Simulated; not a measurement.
# BH₃ (triplet): one geometry, many settings at distance B1–H3 = 1.307 Å

Aim: run BH₃ (triplet) at one geometry under a spread of methods and options, and see what each costs and gives.

Method: the settings change from run to run; program: unnamed code, Gaussian basis.

16 further runs of the same task are left out: 15 that didn't finish, 1 set aside as unsound or not needed.

### 1 The system

The geometry derives from a PBE0/def2-TZVP stationary point (not a proven minimum). One bond is set to the value named and the two fragments are kept rigid.

4 atoms, charge 0, spin multiplicity 3.

Atoms are counted from 1 here; the program's logs count them from 0.

Bond lengths: B1–H2 1.281 Å, B1–H3 1.307 Å, B1–H4 1.281 Å. Angles: H2–B1–H3 117.7°, H2–B1–H4 49.8°, H3–B1–H4 117.7°.

Geometry (Å):

```
B    -0.1203    0.0000    0.0821
H     0.3061    0.5391   -0.9988
H     0.6778   -0.0001    1.1172
H     0.3060   -0.5391   -0.9988
```

### 2 CISD/cc-pVDZ

in.yaml reads:

```yaml
crystal:
  periodic: [false, false, false]
  atoms:
    - {symbol: B, position_ang: [-0.120252, 0.000009, 0.082093]}
    - {symbol: H, position_ang: [0.306058, 0.539088, -0.998846]}
    - {symbol: H, position_ang: [0.677770, -0.000053, 1.117182]}
    - {symbol: H, position_ang: [0.305975, -0.539133, -0.998847]}
basis:
  gaussian: {orbitals: cc-pVDZ, point_charges: [{charge: -0.50, position_ang: [4.738, 0.630, -0.294]}]}
magnetization: {spin_polarized: false, initial_magnetization: 2}
correlation: {active_space: {ras: {orbitals: [2, 2, 24], electrons: 6, max_holes: 2, max_particles: 2}, fixed_orbitals: true}}
accuracy: high
```

Started as:

```
dft run in.yaml --threads 1 --pin off --events-out ev --progress --plain --max-ram 2393MiB
```

What it wrote:

```text
Functional definition: HF
  name "HF"
  cite "Fock, Z. Phys. 61, 126 (1930) doi:10.1007/BF01340294"
  parent pbe
  exchange = exact_x
  correlation = 0
610 factors; integrals over basis functions are off by at most 2.2e-9 eV
mean field evaluation 1: about -713.5021 eV, gradient 1.0e1 eV
mean field evaluation 2: about -713.5028 eV, gradient 1.0e1 eV
mean field evaluation 4: about -714.4084 eV, gradient 5.3e-1 eV
mean field evaluation 8: about -714.4118 eV, gradient 2.5e-4 eV
mean field -714.41175156 eV, -26.2541476242 hartree, gradient 1.7e-8 eV, S^2 2.000000; 0 other end points of the search recorded, 0 dependent functions left out
reference -714.41175156 eV, -26.2541476242 hartree; 5, 3 occupied and 24, 26 virtual orbitals, 610 factors
state -717.34714750 eV, -26.3620214354 hartree
Total energy: -717.34714750 eV, -26.3620214354 hartree
```

Wall time 0.3 s (1 thread of Arm Neoverse V2, shared host).

From the report: 23,248 determinants.

### 3 NEVPT2(4,3)/6-31G

in.yaml reads:

```yaml
crystal:
  periodic: [false, false, false]
  atoms:
    - {symbol: B, position_ang: [-0.120252, 0.000009, 0.082093]}
    - {symbol: H, position_ang: [0.306058, 0.539088, -0.998846]}
    - {symbol: H, position_ang: [0.677770, -0.000053, 1.117182]}
    - {symbol: H, position_ang: [0.305975, -0.539133, -0.998847]}
basis:
  gaussian: {orbitals: 6-31G}
magnetization: {spin_polarized: false, initial_magnetization: 2}
correlation: {method: sc_nevpt2, electrons: all, active_space: {window: {electrons: 4, orbitals: 3}}}
```

Launched as before.

What it wrote:

```text
Functional definition: HF
  name "HF"
  cite "Fock, Z. Phys. 61, 126 (1930) doi:10.1007/BF01340294"
  parent pbe
  exchange = exact_x
  correlation = 0
222 factors; integrals over basis functions are off by at most 4.9e-4 eV
mean field evaluation 1: about -712.7520 eV, gradient 1.0e1 eV
mean field evaluation 2: about -712.7523 eV, gradient 1.0e1 eV
mean field evaluation 4: about -713.6330 eV, gradient 4.3e-1 eV
mean field evaluation 8: about -713.6348 eV, gradient 3.5e-4 eV
mean field -713.63478201 eV, -26.2255945198 hartree, gradient 2.7e-6 eV, S^2 2.000000; 0 other end points of the search recorded, 0 dependent functions left out
reference -713.63478201 eV, -26.2255945198 hartree; 5, 3 occupied and 10, 12 virtual orbitals, 222 factors
state -713.63478201 eV, -26.2255945198 hartree
state -713.63478201 eV, -26.2255945198 hartree; corrected -714.99711670 eV, -26.2756593962 hartree
WARN: 1 active orbitals are nearly empty or full. The corrections depend on them more than the energy does, and are more stable in an active space without them
Total energy: -714.99711670 eV, -26.2756593962 hartree
```

Wall time 0.09 s (1 thread of Arm Neoverse V2, shared host).

From the report: 4 determinants; active occupations 2.00, 1.00, 1.00. 

### 4 CCSDT on ROHF/STO-3G

Changes to in.yaml since step 3:

```diff
@@ -8,4 +8,5 @@
 basis:
-  gaussian: {orbitals: 6-31G}
+  gaussian: {orbitals: STO-3G}
 magnetization: {spin_polarized: false, initial_magnetization: 2}
-correlation: {method: sc_nevpt2, electrons: all, active_space: {window: {electrons: 4, orbitals: 3}}}
+correlation: {method: ccsdt, electrons: valence}
+output: {forces: true}
```

Same command.

What it wrote, shortened:

```text
Functional definition: HF
  name "HF"
  cite "Fock, Z. Phys. 61, 126 (1930) doi:10.1007/BF01340294"
  parent pbe
[...]
108 factors; integrals over basis functions are off by at most 1.8e-8 eV
[...]
mean field -703.54494936 eV, -25.8548000091 hartree, gradient 1.0e-6 eV, S^2 2.000000; 0 other end points of the search recorded, 0 dependent functions left out
1 core orbitals not correlated: weight in the atoms' cores, before any rotation towards them, 1.000 or more for the frozen orbitals, at most 0.000 for the correlated occupied ones
reference -703.54494936 eV, -25.8548000091 hartree; 4, 2 occupied and 3, 5 virtual orbitals, 108 factors
second order -0.91148712 eV of doubles, -0.00828964 eV of singles
cycle   1  -1.23988531 eV  change   -3.2e-1 eV  update   4.8e-2
[...]
cycle  11  -1.46041837 eV  change    3.4e-9 eV  update   4.4e-7
[...]
Total energy: -705.00536773 eV, -25.9084693941 hartree
Atom 0 at    -0.120252     0.000009     0.082093 Å, force     1.381201    -0.000108     2.134550 eV/Å
Atom 1 at     0.306058     0.539088    -0.998846 Å, force     0.111650     1.505121     0.266665 eV/Å
Atom 2 at     0.677770    -0.000053     1.117182 Å, force    -1.604269     0.000126    -2.667878 eV/Å
Atom 3 at     0.305975    -0.539133    -0.998847 Å, force     0.111418    -1.505138     0.266663 eV/Å
Dipole moment:     0.064433    -0.000005    -0.319245 e Å
```

Run time: 0.36 s. Hardware: 1 thread of Arm Neoverse V2, shared host.

From the report: correlation -1.4604 eV; T1 0.011; largest double amplitude 0.07.

### 5 CASSCF(6,6)/cc-pVDZ

Changes to in.yaml since step 4:

```diff
@@ -8,5 +8,5 @@
 basis:
-  gaussian: {orbitals: STO-3G}
+  gaussian: {orbitals: cc-pVDZ}
 magnetization: {spin_polarized: false, initial_magnetization: 2}
-correlation: {method: ccsdt, electrons: valence}
+correlation: {active_space: {window: {electrons: 6, orbitals: 6}}}
 output: {forces: true}
```

Launched as before.

What it wrote, shortened:

```text
Functional definition: HF
  name "HF"
  cite "Fock, Z. Phys. 61, 126 (1930) doi:10.1007/BF01340294"
  parent pbe
[...]
261 factors; integrals over basis functions are off by at most 1.3e-3 eV
[...]
mean field -714.37621911 eV, -26.2528418305 hartree, gradient 1.9e-6 eV, S^2 2.000000; 0 other end points of the search recorded, 0 dependent functions left out
reference -714.37621911 eV, -26.2528418305 hartree; 5, 3 occupied and 24, 26 virtual orbitals, 261 factors
state -715.20447879 eV, -26.2832798126 hartree
[...]
WARN: the results are in doubt because the forces break the atoms' symmetry
Total energy: -715.20447879 eV, -26.2832798126 hartree
Atom 0 at    -0.120252     0.000009     0.082093 Å, force     0.668154    -0.068373     1.862602 eV/Å
Atom 1 at     0.306058     0.539088    -0.998846 Å, force     0.167659     0.058024    -0.336919 eV/Å
Atom 2 at     0.677770    -0.000053     1.117182 Å, force    -0.960081    -0.015341    -1.386259 eV/Å
Atom 3 at     0.305975    -0.539133    -0.998847 Å, force     0.124267     0.025691    -0.139424 eV/Å
Dipole moment:     0.157136    -0.005313    -0.302877 e Å
In doubt: the forces break the atoms' symmetry
```

Run time: 0.48 s. Hardware: 1 thread of Arm Neoverse V2, shared host.

From the report: 400 determinants; active occupations 1.98, 1.97, 1.00, 1.00, 0.03, 0.02. Mind the lines of doubt at the end of the log.

### 6 CCSDT on ROHF/6-31G*

Changes to in.yaml since step 5:

```diff
@@ -8,5 +8,5 @@
 basis:
-  gaussian: {orbitals: cc-pVDZ}
+  gaussian: {orbitals: "6-31G*"}
 magnetization: {spin_polarized: false, initial_magnetization: 2}
-correlation: {active_space: {window: {electrons: 6, orbitals: 6}}}
-output: {forces: true}
+correlation: {method: ccsdt, electrons: outside_noble_gas}
+accuracy: high
```

Same command.

What it wrote, shortened:

```text
Functional definition: HF
  name "HF"
  cite "Fock, Z. Phys. 61, 126 (1930) doi:10.1007/BF01340294"
  parent pbe
[...]
417 factors; integrals over basis functions are off by at most 2.5e-9 eV
[...]
mean field -714.06436182 eV, -26.2413812868 hartree, gradient 3.5e-8 eV, S^2 2.000000; 0 other end points of the search recorded, 0 dependent functions left out
1 core orbitals not correlated: weight in the atoms' cores, before any rotation towards them, 1.000 or more for the frozen orbitals, at most 0.000 for the correlated occupied ones
reference -714.06436182 eV, -26.2413812868 hartree; 4, 2 occupied and 16, 18 virtual orbitals, 417 factors
second order -1.86904755 eV of doubles, -0.02853110 eV of singles
cycle   1  -2.26803147 eV  change   -3.7e-1 eV  update   5.0e-2
[...]
cycle  21  -2.48973872 eV  change  -1.0e-10 eV  update  3.2e-10
Total energy: -716.55410054 eV, -26.3328774972 hartree
```

Run time: 0.9 s. Hardware: 1 thread of Arm Neoverse V2, shared host.

From the report: correlation -2.4897 eV; T1 0.015; largest double amplitude 0.04.

### 7 NEVPT4(SD)(2,8)/cc-pVDZ

Changes to in.yaml since step 6:

```diff
@@ -8,5 +8,4 @@
 basis:
-  gaussian: {orbitals: "6-31G*"}
+  gaussian: {orbitals: cc-pVDZ}
 magnetization: {spin_polarized: false, initial_magnetization: 2}
-correlation: {method: ccsdt, electrons: outside_noble_gas}
-accuracy: high
+correlation: {method: fic_nevpt4_sd, electrons: outside_noble_gas, active_space: {window: {electrons: 2, orbitals: 8}, states: [{multiplicity: 3, weights: [1, 0.5]}]}}
```

The command is unchanged.

What it wrote:

```text
Functional definition: HF
  name "HF"
  cite "Fock, Z. Phys. 61, 126 (1930) doi:10.1007/BF01340294"
  parent pbe
  exchange = exact_x
  correlation = 0
533 factors; integrals over basis functions are off by at most 1.6e-7 eV
mean field evaluation 1: about -713.4571 eV, gradient 1.0e1 eV
mean field evaluation 2: about -713.4577 eV, gradient 1.0e1 eV
mean field evaluation 4: about -714.3730 eV, gradient 5.2e-1 eV
mean field evaluation 8: about -714.3762 eV, gradient 2.5e-4 eV
mean field -714.37622574 eV, -26.2528420745 hartree, gradient 1.9e-6 eV, S^2 2.000000; 0 other end points of the search recorded, 0 dependent functions left out
reference -714.37622574 eV, -26.2528420745 hartree; 5, 3 occupied and 24, 26 virtual orbitals, 533 factors
state -714.44096916 eV, -26.2552213513 hartree
state -707.21251191 eV, -25.9895804468 hartree
state -714.44096916 eV, -26.2552213513 hartree; corrected -717.37005229 eV, -26.3628631707 hartree
state -707.21251191 eV, -25.9895804468 hartree; corrected -710.46341665 eV, -26.1090489924 hartree
Total energy: -715.06784041 eV, -26.2782584446 hartree
```

Wall time 1.8 s (1 thread of Arm Neoverse V2, shared host); peak memory 0.27 GiB.

From the report: 64 determinants; active occupations (of the averaged states) 1.00, 0.66, 0.33, 0.00, 0.00, 0.00, 0.00, 0.00.

### 8 MRCISD+Q(relaxed)(2,5)/STO-3G

in.yaml reads:

```yaml
crystal:
  periodic: [false, false, false]
  atoms:
    - {symbol: B, position_ang: [-0.120252, 0.000009, 0.082093]}
    - {symbol: H, position_ang: [0.306058, 0.539088, -0.998846]}
    - {symbol: H, position_ang: [0.677770, -0.000053, 1.117182]}
    - {symbol: H, position_ang: [0.305975, -0.539133, -0.998847]}
basis:
  gaussian: {orbitals: STO-3G}
magnetization: {spin_polarized: false, initial_magnetization: 2}
correlation: {method: fic_mrcisd_q_relaxed, electrons: valence, active_space: {window: {electrons: 2, orbitals: 5}}}
```

The command is unchanged.

What it wrote, shortened:

```text
Functional definition: HF
  name "HF"
  cite "Fock, Z. Phys. 61, 126 (1930) doi:10.1007/BF01340294"
  parent pbe
[...]
100 factors; integrals over basis functions are off by at most 8.1e-6 eV
[...]
mean field -703.54493319 eV, -25.8547994147 hartree, gradient 1.0e-6 eV, S^2 2.000000; 0 other end points of the search recorded, 0 dependent functions left out
reference -703.54493319 eV, -25.8547994147 hartree; 5, 3 occupied and 3, 5 virtual orbitals, 100 factors
state -703.56838584 eV, -25.8556612839 hartree
contracted CI cycle   1: correlation -0.00000000 eV, -0.0000000000 hartree, residual 7.33e0 eV
contracted CI cycle   2: correlation -1.32997856 eV, -0.0488758107 hartree, residual 1.63e0 eV
contracted CI cycle   3: correlation -1.39630433 eV, -0.0513132379 hartree, residual 2.77e-1 eV
contracted CI cycle   4: correlation -1.39879553 eV, -0.0514047877 hartree, residual 5.75e-2 eV
contracted CI cycle   5: correlation -1.39889169 eV, -0.0514083215 hartree, residual 1.66e-2 eV
contracted CI cycle   6: correlation -1.39889919 eV, -0.0514085971 hartree, residual 4.18e-3 eV
contracted CI cycle   7: correlation -1.39889968 eV, -0.0514086149 hartree, residual 1.01e-3 eV
state -703.56838584 eV, -25.8556612839 hartree; corrected -705.02250753 eV, -25.9090992703 hartree
Total energy: -705.02250753 eV, -25.9090992703 hartree
```

Wall time 0.27 s (1 thread of Arm Neoverse V2, shared host).

From the report: 12 determinants; active occupations 1.00, 1.00, 0.00, 0.00, 0.00.

### 9 BCCD(T)/def2-TZVP

Changes to in.yaml since step 8:

```diff
@@ -8,4 +8,6 @@
 basis:
-  gaussian: {orbitals: STO-3G}
+  gaussian: {orbitals: def2-TZVP}
 magnetization: {spin_polarized: false, initial_magnetization: 2}
-correlation: {method: fic_mrcisd_q_relaxed, electrons: valence, active_space: {window: {electrons: 2, orbitals: 5}}}
+hamiltonian: {xc: {name: r2SCAN}}
+correlation: {method: bccd_t, electrons: valence}
+output: {forces: true}
```

Same command.

What it wrote, shortened:

```text
Functional definition: r2SCAN
  name "r2SCAN"
  cite "Furness, Kaplan, Ning, Perdew & Sun, J. Phys. Chem. Lett. 11, 8208 (2020) doi:10.1021/acs.jpclett.0c02405"
  cite "Furness, Kaplan, Ning, Perdew & Sun, J. Phys. Chem. Lett. 11, 9248 (2020) doi:10.1021/acs.jpclett.0c03077"
  parent r2scan
[...]
342 factors; integrals over basis functions are off by at most 1.3e-3 eV
[...]
mean field -719.86522944 eV, -26.4545592397 hartree, gradient 2.3e-6 eV, S^2 2.000000; 0 other end points of the search recorded, 0 dependent functions left out
1 core orbitals not correlated: weight in the atoms' cores, before any rotation towards them, 1.000 or more for the frozen orbitals, at most 0.000 for the correlated occupied ones
reference -714.48060871 eV, -26.2566780779 hartree; 4, 2 occupied and 44, 46 virtual orbitals, 342 factors
second order -2.76368173 eV of doubles, -0.11991271 eV of singles
cycle   1  -3.27123374 eV  change   -3.9e-1 eV  update   4.4e-2
[...]
cycle  10  -3.40639126 eV  change   -2.2e-6 eV  update   2.0e-6
perturbative correction -0.08698914 eV, -0.0031967921 hartree
[...]
Total energy: -717.97398912 eV, -26.3850574399 hartree
Atom 0 at    -0.120252     0.000009     0.082093 Å, force     1.236734    -0.000097     1.799224 eV/Å
Atom 1 at     0.306058     0.539088    -0.998846 Å, force     0.037260    -0.020959     0.002692 eV/Å
Atom 2 at     0.677770    -0.000053     1.117182 Å, force    -1.311257     0.000102    -1.804608 eV/Å
Atom 3 at     0.305975    -0.539133    -0.998847 Å, force     0.037263     0.020953     0.002692 eV/Å
Dipole moment:     0.162702    -0.000012    -0.290346 e Å
```

Run time: 3.9 s. Hardware: 1 thread of Arm Neoverse V2, shared host.

From the report: correlation -3.4934 eV; largest double amplitude 0.03.

### 10 CASSCF(2,4)/cc-pVDZ

Changes to in.yaml since step 9:

```diff
@@ -8,6 +8,5 @@
 basis:
-  gaussian: {orbitals: def2-TZVP}
+  gaussian: {orbitals: cc-pVDZ}
 magnetization: {spin_polarized: false, initial_magnetization: 2}
-hamiltonian: {xc: {name: r2SCAN}}
-correlation: {method: bccd_t, electrons: valence}
-output: {forces: true}
+correlation: {active_space: {window: {electrons: 2, orbitals: 4}, states: [{multiplicity: 3, weights: [1, 1, 1]}]}}
+scf: {lower_state_search: full}
```

Same command.

What it wrote:

```text
Functional definition: HF
  name "HF"
  cite "Fock, Z. Phys. 61, 126 (1930) doi:10.1007/BF01340294"
  parent pbe
  exchange = exact_x
  correlation = 0
533 factors; integrals over basis functions are off by at most 1.6e-7 eV
mean field evaluation 1: about -713.4571 eV, gradient 1.0e1 eV
mean field evaluation 2: about -713.4577 eV, gradient 1.0e1 eV
mean field evaluation 4: about -714.3730 eV, gradient 5.2e-1 eV
mean field evaluation 8: about -714.3762 eV, gradient 2.5e-4 eV
mean field evaluation 16: about -710.3196 eV, gradient 1.7e1 eV
mean field evaluation 32: about -714.3761 eV, gradient 1.0e-1 eV
mean field -714.37622574 eV, -26.2528420745 hartree, gradient 1.9e-6 eV, S^2 2.000000; 4 other end points of the search recorded, 0 dependent functions left out
reference -714.37622574 eV, -26.2528420745 hartree; 5, 3 occupied and 24, 26 virtual orbitals, 533 factors
state -714.15365576 eV, -26.2446627786 hartree
state -707.28372504 eV, -25.9921974811 hartree
state -707.14715334 eV, -25.9871785637 hartree
Total energy: -709.52817805 eV, -26.0746796078 hartree
```

Wall time 0.21 s (1 thread of Arm Neoverse V2, shared host).

From the report: 16 determinants; active occupations (of the averaged states) 0.98, 0.35, 0.35, 0.32.

### 11 All runs side by side

Where basis and cores are those of an earlier FCI/cc-pVDZ run (-717.4514 eV), and the state is the same kind, the miss against it is given. † marks a result that the program doubts.

```
                                           level         correlated  functions  energy (eV)  from FCI (meV)    time
            CISD/cc-pVDZ (beside a point charge)            valence         29    -717.3471                   0.3 s
                             NEVPT2(4,3)/6-31G †                all         15    -714.9971                  0.09 s
                            CCSDT on ROHF/STO-3G            valence          8    -705.0054                  0.36 s
                           CASSCF(6,6)/cc-pVDZ †                            29    -715.2045          2246.9  0.48 s
                            CCSDT on ROHF/6-31G*  outside noble gas         21    -716.5541                   0.9 s
NEVPT4(SD)(2,8)/cc-pVDZ (mean of several states)  outside noble gas         29    -715.0678                   1.8 s
                   MRCISD+Q(relaxed)(2,5)/STO-3G            valence          8    -705.0225                  0.27 s
          BCCD(T)/def2-TZVP (on r2SCAN orbitals)            valence         49    -717.9740                   3.9 s
    CASSCF(2,4)/cc-pVDZ (mean of several states)                            29    -709.5282                  0.21 s
```

### 12 Summary of results

| quantity | value |
| --- | --- |
| runs | 9 |
| quickest | NEVPT2(4,3)/6-31G †, 0.09 s |
| slowest | BCCD(T)/def2-TZVP (on r2SCAN orbitals), 3.9 s |

**Reading.** Total energies in different bases, with other cores or another treatment of relativity can't be set against each other. BCCD(T)/def2-TZVP (on r2SCAN orbitals) took 44 times as long as NEVPT2(4,3)/6-31G †; the jobs differ in more than the method. Hartree-Fock, CASSCF and CASCI lack dynamic correlation by design.
